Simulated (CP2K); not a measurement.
# CH3F (fluoromethane): r2SCAN/def2-TZVPP

What is the energy change on altering one bond length of CH3F (fluoromethane) at r2SCAN/def2-TZVPP? 

The results are computed with CP2K 2026.2.

1 further run of the same task is left out (it didn't finish).

**Experimental background.**

NIST CCCBDB quotes, for the gas: dipole moment 1.85 D.

The runs below are set against these values where they give the same quantity.

**1. Starting point**

CH3F has 5 atoms, charge 0, and is taken as a singlet. SMILES: `CF`. Geometry: relaxed at PBE0-D4/def2-TZVP.

Bond lengths: C1–F2 1.376 Å, C1–H3 1.092 Å, C1–H4 1.092 Å, C1–H5 1.092 Å. Angles: F2–C1–H3 109.1°, F2–C1–H4 109.1°, F2–C1–H5 109.1°, H3–C1–H4 109.9°, H3–C1–H5 109.9°, H4–C1–H5 109.9°.

**2. The energy at r2SCAN/def2-TZVPP**

molecule.xyz reads:

```xyz
5

C     -0.050700     0.032900     0.007800
F      1.094100    -0.710500    -0.168600
H     -0.918700    -0.626900    -0.058000
H     -0.104800     0.796000    -0.772000
H     -0.019800     0.508500     0.990700
```

molecule.inp reads:

```
&global
   project_name molecule
   run_type ENERGY
   print_level MEDIUM
&end global

&force_eval
   method QUICKSTEP
   &dft
      basis_set_file_name ./def2_tzvpp.basis
      potential_file_name POTENTIAL
      ! Quickstep
      &qs
         method GAPW
         eps_default 1.0E-10
      &end qs
      ! plane-wave cutoff in Ry
      &mgrid
         cutoff 280
         rel_cutoff 50
         ngrids 4
      &end mgrid
      ! no periodic images
      &poisson
         periodic NONE
         poisson_solver MULTIPOLE
      &end poisson
      &scf
         scf_guess ATOMIC
         eps_scf 1.0E-06
         max_scf 30
         &ot
            minimizer DIIS
            preconditioner FULL_ALL
         &end ot
         &outer_scf
            eps_scf 1.0E-06
            max_scf 5
         &end outer_scf
      &end scf
      &xc
         &xc_functional
            &mgga_x_r2scan
            &end mgga_x_r2scan
            &mgga_c_r2scan
            &end mgga_c_r2scan
         &end xc_functional
      &end xc
      &print
         &moments
            periodic F
            reference COM
            max_moment 1
         &end moments
         &mo_cubes
            nlumo 5
            nhomo -1
            write_cube F
         &end mo_cubes
         &lowdin ON
         &end lowdin
         &hirshfeld OFF
         &end hirshfeld
      &end print
   &end dft
   &subsys
      &cell
         abc 9 8.5 8.8
         periodic NONE
      &end cell
      &topology
         coord_file_name molecule.xyz
         coord_file_format XYZ
         &center_coordinates
         &end center_coordinates
      &end topology
      &kind C
         basis_set def2-TZVPP
         potential ALL
         lebedev_grid 194
         radial_grid 100
      &end kind
      &kind F
         basis_set def2-TZVPP
         potential ALL
         lebedev_grid 194
         radial_grid 100
      &end kind
      &kind H
         basis_set def2-TZVPP
         potential ALL
         lebedev_grid 194
         radial_grid 100
      &end kind
   &end subsys
&end force_eval
```

Started as:

```
OMP_NUM_THREADS=1 cp2k.psmp -i molecule.inp > molecule.out 2>&1
```

Standard output:

```text
CP2K| version string:                                       CP2K version 2026.2
[...]
 GLOBAL| Method name                                                        CP2K
[...]
 GLOBAL| Run type                                                         ENERGY
[...]
 DFT| Spin restricted Kohn-Sham (RKS) calculation                            RKS
 DFT| Multiplicity                                                             1
[...]
 DFT| Charge                                                                   0
[...]
 FUNCTIONAL| MGGA_X_R2SCAN:
[...]
 FUNCTIONAL| MGGA_C_R2SCAN:
[...]
 QS| Method:                                                                GAPW
[...]
 QS| Density cutoff [a.u.]:                                                140.0
[...]
 QS| Relative density cutoff [a.u.]:                                        25.0
[...]
                             - Atoms:                                          5
[...]
                             - Spherical basis functions:                    104
[...]
 Number of electrons:                                                         18
[...]
     1 OT DIIS     0.15E+00    1.2     0.56146669      -122.5601244952 -1.23E+02
[...]
     8 OT DIIS     0.15E+00    1.3     0.00000031      -139.7320645823 -1.96E-10
  *** SCF run converged in     8 steps ***
[...]
  Overlap energy of the core charge distribution:               0.00000248322021
  Self energy of the core charge distribution:               -137.90755818045756
  Core Hamiltonian energy:                                    -10.40988352437438
  Hartree energy:                                              34.74634054989560
  Exchange-correlation energy:                                 -6.72431713152787
[...]
                     Mulliken Population Analysis
 #  Atom  Element  Kind  Atomic population                           Net charge
       1     C        1          5.921079                              0.078921
       2     F        2          9.257267                             -0.257267
       3     H        3          0.940194                              0.059806
       4     H        3          0.940713                              0.059287
       5     H        3          0.940747                              0.059253
 # Total charge                             18.000000                 -0.000000
[...]
  Dipole moment [Debye]
    X= -0.1442881E+01 Y=  0.9377391E+00 Z=  0.2230406E+00  Total=      1.7352254
[...]
 WARNING : did not converge in ot_eigensolver
 number of iterations          299  exceeded maximum
 current gradient / target gradient   9.4064361494687534E-004  /    1.0000000000000001E-005
[...]
 HOMO - LUMO gap [eV] :    9.998062
 ENERGY| Total FORCE_EVAL ( QS ) energy [hartree]           -139.732064582338097
[...]
```

Run time: 51 s. Hardware: 1 thread of Arm Neoverse V1, shared host; peak memory 0.48 GiB.

**3. The distorted shape**

molecule.inp reads:

```
&GLOBAL
 PROJECT_NAME molecule
 RUN_TYPE ENERGY
 PRINT_LEVEL MEDIUM
&END GLOBAL

&FORCE_EVAL
 METHOD QS
 &DFT
  BASIS_SET_FILE_NAME ./def2_tzvpp.basis
  POTENTIAL_FILE_NAME POTENTIAL
  &QS
   METHOD GAPW
   EPS_DEFAULT 1.0E-10
  &END QS
  &MGRID
   CUTOFF 280
   REL_CUTOFF 50
   NGRIDS 4
  &END MGRID
  &POISSON
   PERIODIC NONE
   POISSON_SOLVER MULTIPOLE
  &END POISSON
  &SCF
   SCF_GUESS ATOMIC
   EPS_SCF 1.0E-06
   MAX_SCF 50
   &OT
    MINIMIZER DIIS
    PRECONDITIONER FULL_ALL
   &END OT
   &OUTER_SCF
    EPS_SCF 1.0E-06
    MAX_SCF 8
   &END OUTER_SCF
  &END SCF
  &XC
   &XC_FUNCTIONAL
    &MGGA_X_R2SCAN
    &END MGGA_X_R2SCAN
    &MGGA_C_R2SCAN
    &END MGGA_C_R2SCAN
   &END XC_FUNCTIONAL
  &END XC
  &PRINT
   &MOMENTS
    PERIODIC F
    REFERENCE COM
    MAX_MOMENT 1
   &END MOMENTS
   &MO_CUBES
    NLUMO 5
    NHOMO -1
    WRITE_CUBE F
   &END MO_CUBES
   &LOWDIN ON
   &END LOWDIN
   &HIRSHFELD OFF
   &END HIRSHFELD
  &END PRINT
 &END DFT
 &SUBSYS
  &CELL
   ABC 9 8.7 9
   PERIODIC NONE
  &END CELL
  &COORD
   C      4.361600     4.225692     4.515413
   F      5.506400     3.482291     4.339013
   H      3.493600     3.565891     4.449613
   H      4.291271     5.217708     3.501687
   H      4.392500     4.701292     5.498313
  &END COORD
  &KIND C
   BASIS_SET def2-TZVPP
   POTENTIAL ALL
   LEBEDEV_GRID 194
   RADIAL_GRID 100
  &END KIND
  &KIND F
   BASIS_SET def2-TZVPP
   POTENTIAL ALL
   LEBEDEV_GRID 194
   RADIAL_GRID 100
  &END KIND
  &KIND H
   BASIS_SET def2-TZVPP
   POTENTIAL ALL
   LEBEDEV_GRID 194
   RADIAL_GRID 100
  &END KIND
 &END SUBSYS
&END FORCE_EVAL
```

Started as:

```
OMP_NUM_THREADS=1 cp2k.psmp -i molecule.inp -o molecule.out
```

Standard output:

```text
CP2K| version string:                                       CP2K version 2026.2
[...]
 GLOBAL| Method name                                                        CP2K
[...]
 GLOBAL| Run type                                                         ENERGY
[...]
 DFT| Spin restricted Kohn-Sham (RKS) calculation                            RKS
 DFT| Multiplicity                                                             1
[...]
 DFT| Charge                                                                   0
[...]
 FUNCTIONAL| MGGA_X_R2SCAN:
[...]
 FUNCTIONAL| MGGA_C_R2SCAN:
[...]
 QS| Method:                                                                GAPW
[...]
 QS| Density cutoff [a.u.]:                                                140.0
[...]
 QS| Relative density cutoff [a.u.]:                                        25.0
[...]
                             - Atoms:                                          5
[...]
                             - Spherical basis functions:                    104
[...]
 Number of electrons:                                                         18
[...]
     1 OT DIIS     0.15E+00    1.2     0.54165392      -123.7691984845 -1.24E+02
[...]
     4 OT DIIS     0.15E+00    1.3     0.00000058      -139.6958164574 -1.23E-10
  *** SCF run converged in     4 steps ***
[...]
  Overlap energy of the core charge distribution:               0.00000165846052
  Self energy of the core charge distribution:               -137.90755818045756
  Core Hamiltonian energy:                                    -10.66385276794575
  Hartree energy:                                              34.96653504207471
  Exchange-correlation energy:                                 -6.62997653083156
[...]
                     Mulliken Population Analysis
 #  Atom  Element  Kind  Atomic population                           Net charge
       1     C        1          5.952789                              0.047211
       2     F        2          9.234084                             -0.234084
       3     H        3          0.917572                              0.082428
       4     H        3          0.977351                              0.022649
       5     H        3          0.918204                              0.081796
 # Total charge                             18.000000                  0.000000
[...]
  Dipole moment [Debye]
    X= -0.1356774E+01 Y=  0.6486923E+00 Z=  0.4619221E+00  Total=      1.5732163
[...]
 WARNING : did not converge in ot_eigensolver
 number of iterations          299  exceeded maximum
 current gradient / target gradient   1.0056524873670767E-003  /    1.0000000000000001E-005
[...]
 HOMO - LUMO gap [eV] :    8.276777
 ENERGY| Total FORCE_EVAL ( QS ) energy [hartree]           -139.695816457425479
[...]
```

Wall time 72 s (1 thread of Arm Neoverse V1, shared host); peak memory 0.5 GiB.

**4. What came out**

At r2SCAN/def2-TZVPP:

| quantity | value |
| --- | --- |
| first shape: total energy | -139.73206 Eh |
| first shape: dipole moment | 1.74 D |
| first shape: HOMO energy | -8.36 eV |
| first shape: LUMO energy | 1.63 eV |
| first shape: HOMO–LUMO gap | 10.00 eV |
| distorted shape: total energy | -139.69582 Eh |
| distorted shape: dipole moment | 1.57 D |
| distorted shape: HOMO energy | -8.01 eV |
| distorted shape: LUMO energy | 0.27 eV |
| distorted shape: HOMO–LUMO gap | 8.28 eV |
| energy change with the C1–H4 bond stretched from 1.092 to 1.420 Å | 0.986 eV |

What this shows: With the C1–H4 bond stretched from 1.092 to 1.420 Å the energy rises by 0.99 eV (22.7 kcal/mol). The first shape isn't relaxed at this level, so the change isn't measured from a minimum. Experiment gives 1.85 D for the dipole moment (NIST CCCBDB), so the computed value is 0.11 D (6 %) too low.
